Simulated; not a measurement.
# CSO (singlet): from Hartree-Fock to the top rungs at distance O2–S3 = 1.726 Å, cc-pVDZ

How much of the correlation energy of CSO (singlet) does each wave-function method recover here?

The runs use an electronic-structure code, Gaussian basis; cc-pVDZ, correlated electrons: outside noble gas.

Plan: UHF; CCSD(T) on RHF; BCCD(T) on RHF; CISD; CCSDT(Q) on RHF; CASSCF and MRCISD+Q, 2 electrons in 2 orbitals; CASSCF and NEVPT2, 2 electrons in 2 orbitals.

### Step 1. What is computed

The geometry derives from a PBE0/def2-TZVP stationary point (not a proven minimum). One bond is set to the value named and the two fragments are kept rigid.

3 atoms, charge 0, spin multiplicity 1.

Atoms are counted from 1 here; the program's logs count them from 0.

Bond lengths: C1–O2 1.148 Å, O2–S3 1.725 Å. Angles: C1–O2–S3 180.0°.

In the tables R marks a restricted determinant and U an unrestricted one; 'pair' is the active space of 2 electrons in 2 orbitals; correlation energies count from the lowest restricted Hartree-Fock solution.

### Step 2. UHF

The input, in.yaml:

```yaml
crystal:
  periodic: [false, false, false]
  atoms:
    - {symbol: C, position_ang: [0.000000, 0.000000, -1.340300]}
    - {symbol: O, position_ang: [0.000000, 0.000000, -0.192600]}
    - {symbol: S, position_ang: [0.000000, 0.000000, 1.532900]}
basis:
  gaussian: {orbitals: cc-pVDZ}
magnetization: {spin_polarized: true, initial_magnetization: 0}
hamiltonian: {xc: hf}
output: {orbitals: {seedname: orbitals}}
```

Launch:

```
> dft run in.yaml --threads 1 --pin off --events-out ev --progress --plain --max-ram 2393MiB
```

What it wrote:

```text
Functional definition: HF
  name "HF"
  cite "Fock, Z. Phys. 61, 126 (1930) doi:10.1007/BF01340294"
  parent pbe
  exchange = exact_x
  correlation = 0
456 factors; integrals over basis functions are off by at most 1.3e-3 eV
mean field evaluation 1: about -13880.0320 eV, gradient 1.5e1 eV
mean field evaluation 2: about -13880.0372 eV, gradient 1.5e1 eV
mean field evaluation 4: about -13881.7037 eV, gradient 2.2e0 eV
mean field evaluation 8: about -13881.7575 eV, gradient 8.2e-2 eV
mean field evaluation 16: about -13881.3088 eV, gradient 2.2e0 eV
mean field evaluation 32: about -13880.0320 eV, gradient 1.5e1 eV
mean field -13881.75760042 eV, -510.1451824222 hartree, gradient 1.3e-5 eV, S^2 0.000000; 0 other end points of the search recorded, 0 dependent functions left out
reference -13881.75760042 eV, -510.1451824222 hartree; 15, 15 occupied and 31, 31 virtual orbitals, 456 factors
Total energy: -13881.75760042 eV, -510.1451824222 hartree
```

Wall time 1.1 s (1 thread of Arm Neoverse V1, shared host).

From the report: ⟨S²⟩ of the determinant 0.000 (pure singlet: 0.00).

The unrestricted search falls back on the restricted solution.

### Step 3. CCSD(T) on RHF

in.yaml, as its differences from that of step 2:

```diff
@@ -8,4 +8,3 @@
   gaussian: {orbitals: cc-pVDZ}
-magnetization: {spin_polarized: true, initial_magnetization: 0}
-hamiltonian: {xc: hf}
-output: {orbitals: {seedname: orbitals}}
+magnetization: {spin_polarized: false}
+correlation: {method: ccsd_t, electrons: outside_noble_gas}
```

Launched as before.

What it wrote, shortened:

```text
Functional definition: HF
  name "HF"
  cite "Fock, Z. Phys. 61, 126 (1930) doi:10.1007/BF01340294"
  parent pbe
[...]
456 factors; integrals over basis functions are off by at most 1.3e-3 eV
[...]
mean field -13881.75760042 eV, -510.1451824222 hartree, gradient 2.0e-6 eV, S^2 0.000000; 0 other end points of the search recorded, 0 dependent functions left out
7 core orbitals not correlated: weight in the atoms' cores, before any rotation towards them, 1.000 or more for the frozen orbitals, at most 0.000 for the correlated occupied ones
reference -13881.75760042 eV, -510.1451824222 hartree; 8, 8 occupied and 31, 31 virtual orbitals, 456 factors
second order -11.03520531 eV of doubles, -0.00000000 eV of singles
cycle   1  -11.06793141 eV  change   -3.3e-2 eV  update   1.3e-1
[...]
cycle  12  -11.69403455 eV  change   -8.0e-6 eV  update   4.4e-6
perturbative correction -0.45854458 eV, -0.0168512026 hartree
Total energy: -13893.91017955 eV, -510.5917814679 hartree
```

Wall time 0.6 s (1 thread of Arm Neoverse V1, shared host).

From the report: correlation -12.1526 eV; T1 0.027; largest double amplitude 0.06.

### Step 4. BCCD(T) on RHF

in.yaml, as its differences from that of step 3:

```diff
@@ -9,2 +9,2 @@
 magnetization: {spin_polarized: false}
-correlation: {method: ccsd_t, electrons: outside_noble_gas}
+correlation: {method: bccd_t, electrons: outside_noble_gas}
```

Launched as before.

What it wrote, shortened:

```text
Functional definition: HF
  name "HF"
  cite "Fock, Z. Phys. 61, 126 (1930) doi:10.1007/BF01340294"
  parent pbe
[...]
456 factors; integrals over basis functions are off by at most 1.3e-3 eV
[...]
mean field -13881.75760042 eV, -510.1451824222 hartree, gradient 2.0e-6 eV, S^2 0.000000; 0 other end points of the search recorded, 0 dependent functions left out
7 core orbitals not correlated: weight in the atoms' cores, before any rotation towards them, 1.000 or more for the frozen orbitals, at most 0.000 for the correlated occupied ones
reference -13881.75760042 eV, -510.1451824222 hartree; 8, 8 occupied and 31, 31 virtual orbitals, 456 factors
second order -11.03520531 eV of doubles, -0.00000000 eV of singles
cycle   1  -11.03940014 eV  change   -4.2e-3 eV  update   1.3e-1
[...]
cycle  11  -11.63858209 eV  change    4.5e-6 eV  update   1.5e-5
perturbative correction -0.52000976 eV, -0.0191100063 hartree
Total energy: -13893.91619227 eV, -510.5920024314 hartree
```

Run time: 1.3 s. Hardware: 1 thread of Arm Neoverse V1, shared host.

From the report: correlation -12.1586 eV; largest double amplitude 0.07.

### Step 5. CISD

in.yaml, as its differences from that of step 4:

```diff
@@ -8,3 +8,2 @@
   gaussian: {orbitals: cc-pVDZ}
-magnetization: {spin_polarized: false}
-correlation: {method: bccd_t, electrons: outside_noble_gas}
+correlation: {active_space: {ras: {orbitals: [8, 0, 31], electrons: 16, max_holes: 2, max_particles: 2}, fixed_orbitals: true}}
```

Launched as before.

What it wrote:

```text
Functional definition: HF
  name "HF"
  cite "Fock, Z. Phys. 61, 126 (1930) doi:10.1007/BF01340294"
  parent pbe
  exchange = exact_x
  correlation = 0
456 factors; integrals over basis functions are off by at most 1.3e-3 eV
mean field evaluation 1: about -13880.0320 eV, gradient 2.1e1 eV
mean field evaluation 2: about -13880.0372 eV, gradient 2.1e1 eV
mean field evaluation 4: about -13881.7037 eV, gradient 3.1e0 eV
mean field evaluation 8: about -13881.7575 eV, gradient 1.2e-1 eV
mean field -13881.75760042 eV, -510.1451824222 hartree, gradient 2.0e-6 eV, S^2 0.000000; 0 other end points of the search recorded, 0 dependent functions left out
reference -13881.75760042 eV, -510.1451824222 hartree; 15, 15 occupied and 31, 31 virtual orbitals, 456 factors
state -13892.14682073 eV, -510.5269792266 hartree
Total energy: -13892.14682073 eV, -510.5269792266 hartree
```

Wall time 1.6 s (1 thread of Arm Neoverse V1, shared host).

From the report: 23,225 determinants.

### Step 6. CCSDT(Q) on RHF

in.yaml, as its differences from that of step 5:

```diff
@@ -8,2 +8,3 @@
   gaussian: {orbitals: cc-pVDZ}
-correlation: {active_space: {ras: {orbitals: [8, 0, 31], electrons: 16, max_holes: 2, max_particles: 2}, fixed_orbitals: true}}
+magnetization: {spin_polarized: false}
+correlation: {method: ccsdt_q, electrons: outside_noble_gas}
```

The command is unchanged.

What it wrote, shortened:

```text
Functional definition: HF
  name "HF"
  cite "Fock, Z. Phys. 61, 126 (1930) doi:10.1007/BF01340294"
  parent pbe
[...]
828 factors; integrals over basis functions are off by at most 1.7e-7 eV
[...]
mean field -13881.75769781 eV, -510.1451860012 hartree, gradient 2.0e-6 eV, S^2 0.000000; 0 other end points of the search recorded, 0 dependent functions left out
7 core orbitals not correlated: weight in the atoms' cores, before any rotation towards them, 1.000 or more for the frozen orbitals, at most 0.000 for the correlated occupied ones
reference -13881.75769781 eV, -510.1451860012 hartree; 8, 8 occupied and 31, 31 virtual orbitals, 828 factors
second order -11.03526626 eV of doubles, -0.00000000 eV of singles
cycle   1  -11.06798126 eV  change   -3.3e-2 eV  update   1.5e-1
[...]
cycle  19  -12.17758063 eV  change   -6.5e-7 eV  update   6.8e-7
perturbative correction -0.04999228 eV, -0.0018371824 hartree
Total energy: -13893.98527072 eV, -510.5945410174 hartree
```

Run time: 15 s. Hardware: 1 thread of Arm Neoverse V1, shared host.

From the report: correlation -12.2276 eV; T1 0.028; largest double amplitude 0.07.

### Step 7. CASSCF and MRCISD+Q, 2 electrons in 2 orbitals

in.yaml, as its differences from that of step 6:

```diff
@@ -8,3 +8,2 @@
   gaussian: {orbitals: cc-pVDZ}
-magnetization: {spin_polarized: false}
-correlation: {method: ccsdt_q, electrons: outside_noble_gas}
+correlation: {method: fic_mrcisd_q, electrons: outside_noble_gas, active_space: {window: {electrons: 2, orbitals: 2}}}
```

The command is unchanged.

What it wrote, shortened:

```text
Functional definition: HF
  name "HF"
  cite "Fock, Z. Phys. 61, 126 (1930) doi:10.1007/BF01340294"
  parent pbe
[...]
456 factors; integrals over basis functions are off by at most 1.3e-3 eV
[...]
mean field -13881.75760042 eV, -510.1451824222 hartree, gradient 2.0e-6 eV, S^2 0.000000; 0 other end points of the search recorded, 0 dependent functions left out
reference -13881.75760042 eV, -510.1451824222 hartree; 15, 15 occupied and 31, 31 virtual orbitals, 456 factors
state -13882.36975695 eV, -510.1676787598 hartree
contracted CI cycle   1: correlation 0.00000000 eV, 0.0000000000 hartree, residual 3.14e1 eV
contracted CI cycle   2: correlation -9.42720179 eV, -0.3464432760 hartree, residual 6.10e0 eV
contracted CI cycle   3: correlation -9.88261270 eV, -0.3631793179 hartree, residual 1.68e0 eV
contracted CI cycle   4: correlation -9.92517764 eV, -0.3647435507 hartree, residual 5.64e-1 eV
contracted CI cycle   5: correlation -9.93065700 eV, -0.3649449134 hartree, residual 2.58e-1 eV
contracted CI cycle   6: correlation -9.93165798 eV, -0.3649816990 hartree, residual 9.78e-2 eV
contracted CI cycle   7: correlation -9.93181771 eV, -0.3649875689 hartree, residual 3.70e-2 eV
contracted CI cycle   8: correlation -9.93183961 eV, -0.3649883738 hartree, residual 1.46e-2 eV
contracted CI cycle   9: correlation -9.93184339 eV, -0.3649885127 hartree, residual 6.60e-3 eV
contracted CI cycle  10: correlation -9.93184407 eV, -0.3649885374 hartree, residual 2.38e-3 eV
contracted CI cycle  11: correlation -9.93184415 eV, -0.3649885406 hartree, residual 8.13e-4 eV
state -13882.36975695 eV, -510.1676787598 hartree; corrected -13893.62397618 eV, -510.5812636879 hartree
Total energy: -13893.62397618 eV, -510.5812636879 hartree
```

Run time: 1.4 s. Hardware: 1 thread of Arm Neoverse V1, shared host.

From the report: 4 determinants; active occupations 1.96, 0.04.

### Step 8. CASSCF and NEVPT2, 2 electrons in 2 orbitals

in.yaml, as its differences from that of step 7:

```diff
@@ -8,2 +8,2 @@
   gaussian: {orbitals: cc-pVDZ}
-correlation: {method: fic_mrcisd_q, electrons: outside_noble_gas, active_space: {window: {electrons: 2, orbitals: 2}}}
+correlation: {method: sc_nevpt2, electrons: outside_noble_gas, active_space: {window: {electrons: 2, orbitals: 2}}}
```

Same command.

What it wrote:

```text
Functional definition: HF
  name "HF"
  cite "Fock, Z. Phys. 61, 126 (1930) doi:10.1007/BF01340294"
  parent pbe
  exchange = exact_x
  correlation = 0
456 factors; integrals over basis functions are off by at most 1.3e-3 eV
mean field evaluation 1: about -13880.0320 eV, gradient 2.1e1 eV
mean field evaluation 2: about -13880.0372 eV, gradient 2.1e1 eV
mean field evaluation 4: about -13881.7037 eV, gradient 3.1e0 eV
mean field evaluation 8: about -13881.7575 eV, gradient 1.2e-1 eV
mean field -13881.75760042 eV, -510.1451824222 hartree, gradient 2.0e-6 eV, S^2 0.000000; 0 other end points of the search recorded, 0 dependent functions left out
reference -13881.75760042 eV, -510.1451824222 hartree; 15, 15 occupied and 31, 31 virtual orbitals, 456 factors
state -13882.36975695 eV, -510.1676787598 hartree
state -13882.36975695 eV, -510.1676787598 hartree; corrected -13892.72624239 eV, -510.5482725799 hartree
Total energy: -13892.72624239 eV, -510.5482725799 hartree
```

It took 1.1 s on 1 thread of Arm Neoverse V1, shared host.

From the report: 4 determinants; active occupations 1.96, 0.04.

### Step 9. All levels against the top one

The yardstick is RCCSDT(Q), where the cluster series has nearly closed. Rows without a time come out of other runs: HF, MP2 and CCSD of CCSD(T), CCSDT of CCSDT(Q), CASSCF and MRCISD of the multireference runs.

Differences are taken before rounding.

| method | energy from the lowest RHF (meV) | from RCCSDT(Q) (meV) | time |
| --- | --- | --- | --- |
| RHF | 0.0 | +12227.7 |  |
| RMP2 | -11035.2 | +1192.5 |  |
| CISD | -10389.2 | +1838.4 | 1.6 s |
| RCCSD | -11694.0 | +533.6 |  |
| RCCSD(T) | -12152.6 | +75.1 | 0.6 s |
| BCCD(T) | -12158.6 | +69.1 | 1.3 s |
| RCCSDT | -12177.6 | +50.1 |  |
| RCCSDT(Q) | -12227.7 | 0 | 15 s |
| CASSCF pair | -612.2 | +11615.5 |  |
| NEVPT2 pair | -10968.6 | +1259.0 | 1.1 s |
| MRCISD pair | -10544.0 | +1683.7 |  |
| MRCISD+Q pair | -11866.4 | +361.3 | 1.4 s |

Levels quicker than the yardstick that no quicker level beats, quickest first: RCCSD(T) (0.6 s, +75.1 meV); BCCD(T) (1.3 s, +69.1 meV).

### Step 10. Summary of results

```
                         quantity        value
    correlation energy, RCCSDT(Q)  -12.2277 eV
              RMP2 from RCCSDT(Q)  +1192.5 meV
             RCCSD from RCCSDT(Q)   +533.6 meV
          RCCSD(T) from RCCSDT(Q)    +75.1 meV
       NEVPT2 pair from RCCSDT(Q)  +1259.0 meV
     MRCISD+Q pair from RCCSDT(Q)   +361.3 meV
levels within 1 kcal/mol (43 meV)         none
                    T1 diagnostic        0.027
```

**Reading.** RCCSD(T) lands +75.1 meV from the yardstick (0.6 % of the correlation energy). Of the multireference levels listed MRCISD+Q pair comes nearest (+361.3 meV). These misses are within one basis and frozen core, not against nature; frozen cores of the runs differ by up to some meV.

BCCD(T) reaches 69.1 meV from the reference in 1.3 s, where RCCSDT(Q) took 15 s; the quickest level, RCCSD(T), takes 0.6 s and misses by 75.1 meV.
